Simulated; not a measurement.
# NH4+ (singlet): one geometry, many settings at distance N1–H4 = 1.024 Å

Aim: run NH4+ (singlet) at one geometry under a spread of methods and options, and see what each costs and gives.

Computed with an electronic-structure code, Gaussian basis. Level: the settings change from run to run.

18 further runs of the same task are left out: 15 that didn't finish, 3 set aside as unsound or not needed.

## Step 1: The system

The geometry derives from a PBE0/def2-TZVP stationary point (not a proven minimum). One bond is set to the value named and the two fragments are kept rigid.

5 atoms, charge 1, spin multiplicity 1.

Atoms are counted from 1 here; the program's logs count them from 0.

Bond lengths: N1–H2 1.024 Å, N1–H3 1.024 Å, N1–H4 1.024 Å, N1–H5 1.024 Å. Angles: H2–N1–H3 109.5°, H2–N1–H4 109.5°, H2–N1–H5 109.5°, H3–N1–H4 109.5°, H3–N1–H5 109.5°, H4–N1–H5 109.5°.

## Step 2: MP2 on RHF/cc-pVDZ

File in.yaml:

```yaml
crystal:
  periodic: [false, false, false]
  atoms:
    - {symbol: N, position_ang: [0.000000, 0.000000, 0.000000]}
    - {symbol: H, position_ang: [0.590343, 0.592302, 0.590214]}
    - {symbol: H, position_ang: [-0.592921, -0.588246, 0.591684]}
    - {symbol: H, position_ang: [-0.588983, 0.589598, -0.594267]}
    - {symbol: H, position_ang: [0.591561, -0.593654, -0.587631]}
basis:
  gaussian: {orbitals: cc-pVDZ}
total_charge: 1
magnetization: {spin_polarized: false}
correlation: {method: mp2, electrons: outside_noble_gas}
```

On the command line:

```
dft run in.yaml --threads 1 --pin off --events-out ev --progress --plain --max-ram 2393MiB
```

Standard output:

```text
Functional definition: HF
  name "HF"
  cite "Fock, Z. Phys. 61, 126 (1930) doi:10.1007/BF01340294"
  parent pbe
  exchange = exact_x
  correlation = 0
304 factors; integrals over basis functions are off by at most 1.3e-3 eV
mean field evaluation 1: about -1534.8945 eV, gradient 4.5e1 eV
mean field evaluation 2: about -1534.8940 eV, gradient 4.5e1 eV
mean field evaluation 4: about -1538.6566 eV, gradient 1.7e0 eV
mean field evaluation 8: about -1538.6683 eV, gradient 1.1e-4 eV
mean field -1538.66827547 eV, -56.5450161766 hartree, gradient 8.0e-7 eV, S^2 0.000000; 0 other end points of the search recorded, 0 dependent functions left out
1 core orbitals not correlated: weight in the atoms' cores, before any rotation towards them, 1.000 or more for the frozen orbitals, at most 0.000 for the correlated occupied ones
reference -1538.66827547 eV, -56.5450161766 hartree; 4, 4 occupied and 29, 29 virtual orbitals, 304 factors
second order -5.04901541 eV of doubles, -0.00000000 eV of singles
Total energy: -1543.71729087 eV, -56.7305640705 hartree
```

Run time: 0.09 s. Hardware: 1 thread of Arm Neoverse V2, shared host.

## Step 3: NEVPT4(SD)(4,2)/6-31G

Edit in.yaml of step 2 so:

```diff
@@ -9,5 +9,5 @@
 basis:
-  gaussian: {orbitals: cc-pVDZ}
+  gaussian: {orbitals: 6-31G}
 total_charge: 1
-magnetization: {spin_polarized: false}
-correlation: {method: mp2, electrons: outside_noble_gas}
+hamiltonian: {pseudopotentials: {relativity: scalar}}
+correlation: {method: fic_nevpt4_sd, electrons: valence, active_space: {window: {electrons: 4, orbitals: 2}}}
```

The command is unchanged.

Standard output:

```text
Functional definition: HF
  name "HF"
  cite "Fock, Z. Phys. 61, 126 (1930) doi:10.1007/BF01340294"
  parent pbe
  exchange = exact_x
  correlation = 0
260 factors; integrals over basis functions are off by at most 2.3e-4 eV
mean field evaluation 1: about -1535.1824 eV, gradient 4.3e1 eV
mean field evaluation 2: about -1535.1792 eV, gradient 4.3e1 eV
mean field evaluation 4: about -1538.6216 eV, gradient 1.2e0 eV
mean field evaluation 8: about -1538.6253 eV, gradient 1.5e-6 eV
mean field -1538.62530548 eV, -56.5434370587 hartree, gradient 3.0e-6 eV, S^2 0.000000; 0 other end points of the search recorded, 0 dependent functions left out
reference -1538.62530548 eV, -56.5434370587 hartree; 5, 5 occupied and 12, 12 virtual orbitals, 260 factors
state -1538.62530548 eV, -56.5434370587 hartree
state -1538.62530548 eV, -56.5434370587 hartree; corrected -1542.15822082 eV, -56.6732693029 hartree
WARN: 2 active orbitals are nearly empty or full. The corrections depend on them more than the energy does, and are more stable in an active space without them
Total energy: -1542.15822082 eV, -56.6732693029 hartree
Relativity: scalar
```

It took 0.21 s on 1 thread of Arm Neoverse V2, shared host.

From the report: 1 determinant; active occupations 2.00, 2.00. The report marks this result as in doubt.

## Step 4: CCSD on UHF/6-31G

Edit in.yaml of step 3 so:

```diff
@@ -11,3 +11,4 @@
 total_charge: 1
-hamiltonian: {pseudopotentials: {relativity: scalar}}
-correlation: {method: fic_nevpt4_sd, electrons: valence, active_space: {window: {electrons: 4, orbitals: 2}}}
+magnetization: {spin_polarized: true, initial_magnetization: 0}
+correlation: {method: ccsd, electrons: valence}
+output: {forces: true}
```

Launched as before.

Standard output (excerpt; [...] marks lines left out):

```text
Functional definition: HF
  name "HF"
  cite "Fock, Z. Phys. 61, 126 (1930) doi:10.1007/BF01340294"
  parent pbe
[...]
260 factors; integrals over basis functions are off by at most 2.3e-4 eV
[...]
mean field -1537.88006243 eV, -56.5160498819 hartree, gradient 8.5e-6 eV, S^2 0.000000; 1 other end points of the search recorded, 0 dependent functions left out
1 core orbitals not correlated: weight in the atoms' cores, before any rotation towards them, 1.000 or more for the frozen orbitals, at most 0.000 for the correlated occupied ones
reference -1537.88006243 eV, -56.5160498819 hartree; 4, 4 occupied and 12, 12 virtual orbitals, 260 factors
second order -3.19798127 eV of doubles, -0.00000000 eV of singles
cycle   1  -3.45618735 eV  change   -2.6e-1 eV  update   3.7e-2
[...]
cycle   7  -3.60888352 eV  change   -3.3e-6 eV  update   3.2e-6
[...]
Total energy: -1541.48894595 eV, -56.6486739050 hartree
Atom 0 at     0.000000     0.000000     0.000000 Å, force     0.000000    -0.000000    -0.000019 eV/Å
Atom 1 at     0.590343     0.592302     0.590214 Å, force     0.182665     0.183272     0.182622 eV/Å
Atom 2 at    -0.592921    -0.588246     0.591684 Å, force    -0.183463    -0.182017     0.183077 eV/Å
Atom 3 at    -0.588983     0.589598    -0.594267 Å, force    -0.182230     0.182420    -0.183867 eV/Å
Atom 4 at     0.591561    -0.593654    -0.587631 Å, force     0.183028    -0.183675    -0.181814 eV/Å
Dipole moment:     0.000000     0.000000    -0.000000 e Å
```

Wall time 0.24 s (1 thread of Arm Neoverse V2, shared host).

From the report: ⟨S²⟩ of the determinant 0.000 (pure singlet: 0.00); correlation -3.6089 eV; T1 0.006; largest double amplitude 0.04.

## Step 5: MP2 on UHF/6-31G

Edit in.yaml of step 4 so:

```diff
@@ -12,3 +12,3 @@
 magnetization: {spin_polarized: true, initial_magnetization: 0}
-correlation: {method: ccsd, electrons: valence}
+correlation: {method: mp2, electrons: all}
 output: {forces: true}
```

Launched as before.

Standard output (excerpt; [...] marks lines left out):

```text
Functional definition: HF
  name "HF"
  cite "Fock, Z. Phys. 61, 126 (1930) doi:10.1007/BF01340294"
  parent pbe
[...]
260 factors; integrals over basis functions are off by at most 2.3e-4 eV
[...]
mean field -1537.88006243 eV, -56.5160498819 hartree, gradient 8.5e-6 eV, S^2 0.000000; 0 other end points of the search recorded, 0 dependent functions left out
reference -1537.88006243 eV, -56.5160498819 hartree; 5, 5 occupied and 12, 12 virtual orbitals, 260 factors
second order -3.23033540 eV of doubles, -0.00000000 eV of singles
[...]
Total energy: -1541.11039783 eV, -56.6347625181 hartree
Atom 0 at     0.000000     0.000000     0.000000 Å, force     0.000000    -0.000000    -0.000019 eV/Å
Atom 1 at     0.590343     0.592302     0.590214 Å, force     0.144118     0.144596     0.144084 eV/Å
Atom 2 at    -0.592921    -0.588246     0.591684 Å, force    -0.144748    -0.143606     0.144442 eV/Å
Atom 3 at    -0.588983     0.589598    -0.594267 Å, force    -0.143772     0.143922    -0.145063 eV/Å
Atom 4 at     0.591561    -0.593654    -0.587631 Å, force     0.144401    -0.144912    -0.143443 eV/Å
Dipole moment:     0.000000    -0.000000    -0.000000 e Å
```

Run time: 0.12 s. Hardware: 1 thread of Arm Neoverse V2, shared host.

From the report: ⟨S²⟩ of the determinant 0.000 (pure singlet: 0.00).

## Step 6: BCCD(T) on UHF/6-31G

Edit in.yaml of step 5 so:

```diff
@@ -12,3 +12,4 @@
 magnetization: {spin_polarized: true, initial_magnetization: 0}
-correlation: {method: mp2, electrons: all}
+correlation: {method: bccd_t, electrons: valence}
+scf: {omitted_lower_state_checks: [cluster_reference]}
 output: {forces: true}
```

Same command.

Standard output (excerpt; [...] marks lines left out):

```text
Functional definition: HF
  name "HF"
  cite "Fock, Z. Phys. 61, 126 (1930) doi:10.1007/BF01340294"
  parent pbe
[...]
260 factors; integrals over basis functions are off by at most 2.3e-4 eV
[...]
mean field -1537.88006243 eV, -56.5160498819 hartree, gradient 8.5e-6 eV, S^2 0.000000; 0 other end points of the search recorded, 0 dependent functions left out
1 core orbitals not correlated: weight in the atoms' cores, before any rotation towards them, 1.000 or more for the frozen orbitals, at most 0.000 for the correlated occupied ones
reference -1537.88006243 eV, -56.5160498819 hartree; 4, 4 occupied and 12, 12 virtual orbitals, 260 factors
second order -3.19798127 eV of doubles, -0.00000000 eV of singles
cycle   1  -3.45894571 eV  change   -2.6e-1 eV  update   3.7e-2
[...]
cycle   7  -3.60787908 eV  change   -4.5e-6 eV  update   3.7e-6
perturbative correction -0.03706896 eV, -0.0013622591 hartree
[...]
Total energy: -1541.52501047 eV, -56.6499992515 hartree
Atom 0 at     0.000000     0.000000     0.000000 Å, force     0.000000    -0.000000    -0.000019 eV/Å
Atom 1 at     0.590343     0.592302     0.590214 Å, force     0.198727     0.199386     0.198680 eV/Å
Atom 2 at    -0.592921    -0.588246     0.591684 Å, force    -0.199595    -0.198021     0.199175 eV/Å
Atom 3 at    -0.588983     0.589598    -0.594267 Å, force    -0.198255     0.198462    -0.200035 eV/Å
Atom 4 at     0.591561    -0.593654    -0.587631 Å, force     0.199123    -0.199827    -0.197802 eV/Å
Dipole moment:    -0.000000     0.000000    -0.000000 e Å
Checks for a lower state left out: cluster_reference
```

Run time: 0.39 s. Hardware: 1 thread of Arm Neoverse V2, shared host.

From the report: ⟨S²⟩ of the determinant 0.000 (pure singlet: 0.00); correlation -3.6449 eV; largest double amplitude 0.04.

## Step 7: CASSCF(2,3)/6-31G

Edit in.yaml of step 6 so:

```diff
@@ -11,5 +11,2 @@
 total_charge: 1
-magnetization: {spin_polarized: true, initial_magnetization: 0}
-correlation: {method: bccd_t, electrons: valence}
-scf: {omitted_lower_state_checks: [cluster_reference]}
-output: {forces: true}
+correlation: {active_space: {window: {electrons: 2, orbitals: 3}}}
```

Same command.

Standard output:

```text
Functional definition: HF
  name "HF"
  cite "Fock, Z. Phys. 61, 126 (1930) doi:10.1007/BF01340294"
  parent pbe
  exchange = exact_x
  correlation = 0
260 factors; integrals over basis functions are off by at most 2.3e-4 eV
mean field evaluation 1: about -1534.4401 eV, gradient 4.3e1 eV
mean field evaluation 2: about -1534.4369 eV, gradient 4.3e1 eV
mean field evaluation 4: about -1537.8764 eV, gradient 1.2e0 eV
mean field evaluation 8: about -1537.8801 eV, gradient 1.5e-6 eV
mean field -1537.88006243 eV, -56.5160498819 hartree, gradient 3.0e-6 eV, S^2 0.000000; 0 other end points of the search recorded, 0 dependent functions left out
reference -1537.88006243 eV, -56.5160498819 hartree; 5, 5 occupied and 12, 12 virtual orbitals, 260 factors
state -1538.42551347 eV, -56.5360948376 hartree
Total energy: -1538.42551347 eV, -56.5360948376 hartree
```

It took 0.21 s on 1 thread of Arm Neoverse V2, shared host.

From the report: 9 determinants; active occupations 1.98, 0.02, 0.00.

## Step 8: BCCD(T) on RHF/6-31G

Edit in.yaml of step 7 so:

```diff
@@ -11,2 +11,3 @@
 total_charge: 1
-correlation: {active_space: {window: {electrons: 2, orbitals: 3}}}
+magnetization: {spin_polarized: false}
+correlation: {method: bccd_t, electrons: all}
```

Launched as before.

Standard output (excerpt; [...] marks lines left out):

```text
Functional definition: HF
  name "HF"
  cite "Fock, Z. Phys. 61, 126 (1930) doi:10.1007/BF01340294"
  parent pbe
[...]
260 factors; integrals over basis functions are off by at most 2.3e-4 eV
[...]
mean field -1537.88006243 eV, -56.5160498819 hartree, gradient 3.0e-6 eV, S^2 0.000000; 0 other end points of the search recorded, 0 dependent functions left out
reference -1537.88006243 eV, -56.5160498819 hartree; 5, 5 occupied and 12, 12 virtual orbitals, 260 factors
second order -3.23033538 eV of doubles, -0.00000000 eV of singles
cycle   1  -3.48831303 eV  change   -2.6e-1 eV  update   3.7e-2
[...]
cycle   7  -3.63716246 eV  change   -9.8e-6 eV  update   4.6e-6
perturbative correction -0.03746939 eV, -0.0013769747 hartree
Total energy: -1541.55469429 eV, -56.6510901118 hartree
```

It took 0.18 s on 1 thread of Arm Neoverse V2, shared host.

From the report: correlation -3.6746 eV; largest double amplitude 0.04.

## Step 9: MP2 on UHF/6-31G

Edit in.yaml of step 8 so:

```diff
@@ -11,3 +11,4 @@
 total_charge: 1
-magnetization: {spin_polarized: false}
-correlation: {method: bccd_t, electrons: all}
+magnetization: {spin_polarized: true, initial_magnetization: 0}
+correlation: {method: mp2, electrons: outside_noble_gas}
+scf: {lower_state_search: full}
```

Launched as before.

Standard output:

```text
Functional definition: HF
  name "HF"
  cite "Fock, Z. Phys. 61, 126 (1930) doi:10.1007/BF01340294"
  parent pbe
  exchange = exact_x
  correlation = 0
260 factors; integrals over basis functions are off by at most 2.3e-4 eV
mean field evaluation 1: about -1534.4401 eV, gradient 3.0e1 eV
mean field evaluation 2: about -1534.4369 eV, gradient 3.0e1 eV
mean field evaluation 4: about -1537.8764 eV, gradient 8.3e-1 eV
mean field evaluation 8: about -1537.8801 eV, gradient 2.4e-6 eV
mean field -1537.88006243 eV, -56.5160498819 hartree, gradient 8.5e-6 eV, S^2 0.000000; 0 other end points of the search recorded, 0 dependent functions left out
1 core orbitals not correlated: weight in the atoms' cores, before any rotation towards them, 1.000 or more for the frozen orbitals, at most 0.000 for the correlated occupied ones
reference -1537.88006243 eV, -56.5160498819 hartree; 4, 4 occupied and 12, 12 virtual orbitals, 260 factors
second order -3.19798127 eV of doubles, -0.00000000 eV of singles
Total energy: -1541.07804371 eV, -56.6335735260 hartree
```

Run time: 0.09 s. Hardware: 1 thread of Arm Neoverse V2, shared host.

From the report: ⟨S²⟩ of the determinant 0.000 (pure singlet: 0.00).

## Step 10: BCCD(T)/6-31G

Edit in.yaml of step 9 so:

```diff
@@ -11,4 +11,4 @@
 total_charge: 1
-magnetization: {spin_polarized: true, initial_magnetization: 0}
-correlation: {method: mp2, electrons: outside_noble_gas}
-scf: {lower_state_search: full}
+magnetization: {spin_polarized: false}
+hamiltonian: {xc: {name: PBE0}}
+correlation: {method: bccd_t, electrons: outside_noble_gas}
```

The command is unchanged.

Standard output (excerpt; [...] marks lines left out):

```text
Functional definition: PBE0
  name "PBE0"
  cite "Adamo & Barone, J. Chem. Phys. 110, 6158 (1999) doi:10.1063/1.478522"
  cite "Perdew, Burke & Ernzerhof, Phys. Rev. Lett. 77, 3865 (1996) doi:10.1103/PhysRevLett.77.3865"
  parent pbe
[...]
260 factors; integrals over basis functions are off by at most 2.3e-4 eV
[...]
mean field -1546.04835132 eV, -56.8162289619 hartree, gradient 1.4e-6 eV, S^2 0.000000; 0 other end points of the search recorded, 0 dependent functions left out
1 core orbitals not correlated: weight in the atoms' cores, before any rotation towards them, 1.000 or more for the frozen orbitals, at most 0.000 for the correlated occupied ones
reference -1537.85032438 eV, -56.5149570287 hartree; 4, 4 occupied and 12, 12 virtual orbitals, 260 factors
second order -3.21626863 eV of doubles, -0.02166694 eV of singles
cycle   1  -3.48267594 eV  change   -2.5e-1 eV  update   3.6e-2
[...]
cycle   8  -3.62812426 eV  change   -6.8e-7 eV  update   1.0e-6
perturbative correction -0.03707062 eV, -0.0013623201 hartree
Total energy: -1541.51551926 eV, -56.6496504559 hartree
```

Run time: 0.39 s. Hardware: 1 thread of Arm Neoverse V2, shared host.

From the report: correlation -3.6652 eV; largest double amplitude 0.04.

## Step 11: All runs side by side

Where basis and cores are those of an earlier FCI/6-31G run (-1541.5356 eV), and the state is the same kind, the miss against it is given. † marks a result that the program doubts.

```
                                   level         correlated  functions  energy (eV)  from FCI (meV)    time
                      MP2 on RHF/cc-pVDZ  outside noble gas         34   -1543.7173                  0.09 s
NEVPT4(SD)(4,2)/6-31G (relativity set) †            valence         17   -1542.1582                  0.21 s
                       CCSD on UHF/6-31G            valence         17   -1541.4889            46.7  0.24 s
                        MP2 on UHF/6-31G                all         17   -1541.1104                  0.12 s
                    BCCD(T) on UHF/6-31G            valence         17   -1541.5250            10.6  0.39 s
                       CASSCF(2,3)/6-31G                            17   -1538.4255          3110.1  0.21 s
                    BCCD(T) on RHF/6-31G                all         17   -1541.5547                  0.18 s
                        MP2 on UHF/6-31G  outside noble gas         17   -1541.0780           457.6  0.09 s
        BCCD(T)/6-31G (on PBE0 orbitals)  outside noble gas         17   -1541.5155            20.1  0.39 s
```

## Step 12: Results

| quantity | value |
| --- | --- |
| runs | 9 |
| quickest | MP2 on RHF/cc-pVDZ, 0.09 s |
| slowest | BCCD(T) on UHF/6-31G, 0.39 s |

Total energies in different bases, with other cores or another treatment of relativity can't be set against each other. BCCD(T) on UHF/6-31G took 4 times as long as MP2 on RHF/cc-pVDZ; the jobs differ in more than the method. Among the correlated runs with a miss given, it spans +11 to +458 meV. Hartree-Fock, CASSCF and CASCI lack dynamic correlation by design. Cores frozen from Kohn-Sham orbitals shift the total energy.
